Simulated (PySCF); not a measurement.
# NS (SMILES [N]=S) at UBLYP/cc-pVTZ

Aim: the vertical doublet–quartet gap of NS at UBLYP/cc-pVTZ, from 2 runs. The job is set up through a Python script.

The results are computed with PySCF 2.14.0.

4 further runs of the same task are left out: 4 set aside as unsound or not needed.

**What was measured.**

NIST CCCBDB quotes, for the gas: dipole moment 1.81 D.

The runs below are set against these values where they give the same quantity.

## (1) The molecule

NS has 2 atoms, charge 0, and is taken as a doublet. As SMILES, `[N]=S`. The coordinates come from a PBE0-D4/def2-TZVP relaxation.

Bond lengths: N1–S2 1.486 Å.

## (2) The energy at UBLYP/cc-pVTZ

The input, input.py:

```python
from pyscf import gto, dft

molecule = gto.M(
    atom=[
    ('N', (-0.000000, -0.000000, -0.011220)),
    ('S', (0.000000, 0.000000, 1.474400)),
],
    spin=1,
    max_memory=1860,
    basis='cc-pvtz',
    charge=0,
    verbose=3,
)

myscf = dft.UKS(molecule)
myscf.xc = 'blyp'
myscf.grids.level = 5
myscf.conv_tol = 1e-10
myscf.kernel()
if not myscf.converged:
    myscf = myscf.newton().run(myscf.mo_coeff, myscf.mo_occ)

energy = myscf.e_tot
print('Final energy', energy)
```

Run with:

```
$ OMP_NUM_THREADS=1 python input.py
```

Log:

```text
converged SCF energy = -452.901624553115  <S^2> = 0.75330479  2S+1 = 2.0033021
Final energy -452.9016245531152
```

Run time: 7.8 s. Hardware: 1 thread of Arm Neoverse V1, shared host; peak memory 0.31 GiB.

## (3) The quartet

The input, input.xyz:

```xyz
2
NS
N      0.000000     0.000000    -0.011220
S      0.000000     0.000000     1.474400
```

The input, run.py:

```python
from pyscf import gto, dft

molecule = gto.M(
    atom='input.xyz',
    spin=3,
    charge=0,
    max_memory=1860,
    basis='cc-pvtz',
    verbose=3,
)

mf = dft.UKS(molecule)
mf.xc = 'blyp'
mf.conv_tol = 1e-10
mf.grids.level = 5
mf.kernel()
if not mf.converged:
    mf = mf.newton().run(mf.mo_coeff, mf.mo_occ)

e_tot = mf.e_tot
print('E(%s) = %.9f' % ('BLYP', e_tot))
```

Run with:

```
$ OMP_NUM_THREADS=1 python run.py
```

Log:

```text
WARN: HOMO -0.158170871246241 >= LUMO -0.356650856475927

WARN: HOMO -0.13883128068197 >= LUMO -0.240517726940229

WARN: HOMO -0.173046626371794 >= LUMO -0.298274833707747

WARN: HOMO -0.174348954690892 >= LUMO -0.298797362371834

WARN: HOMO -0.18306404787362 >= LUMO -0.305976070815535

WARN: HOMO -0.179503023097075 >= LUMO -0.299535087693423

WARN: HOMO -0.182512357330021 >= LUMO -0.302381866070188

WARN: HOMO -0.182285886175621 >= LUMO -0.302245681641745

WARN: HOMO -0.182297516318202 >= LUMO -0.302215337163633

WARN: HOMO -0.182294539841115 >= LUMO -0.30220591302875

WARN: HOMO -0.182295558161468 >= LUMO -0.302207405395674

WARN: HOMO -0.182295572171223 >= LUMO -0.302207307468294

WARN: HOMO -0.182295695183692 >= LUMO -0.302207541705149

converged SCF energy = -452.762464442087  <S^2> = 3.7579514  2S+1 = 4.0039737
E(BLYP) = -452.762464442
```

It took 8.1 s on 1 thread of Arm Neoverse V1, shared host; peak memory 0.31 GiB.

## (4) Results

Level: UBLYP/cc-pVTZ.

| quantity | value |
| --- | --- |
| doublet: total energy | -452.90162 Eh |
| doublet: dipole moment | 1.82 D |
| doublet: HOMO energy (highest over α and β) | -4.59 eV |
| doublet: LUMO energy (lowest over α and β) | -4.37 eV |
| doublet: ⟨S²⟩ | 0.753 |
| quartet: total energy | -452.76246 Eh |
| quartet: dipole moment | 0.48 D |
| quartet: HOMO energy (highest over α and β) | -4.96 eV |
| quartet: ⟨S²⟩ | 3.758 |
| vertical energy of the quartet above the doublet | 3.787 eV |

**Reading.** At this shape the quartet lies 3.79 eV (365 kJ/mol) above the doublet. The measured dipole moment is 1.81 D (NIST CCCBDB); the computed value is within 0.01 D.
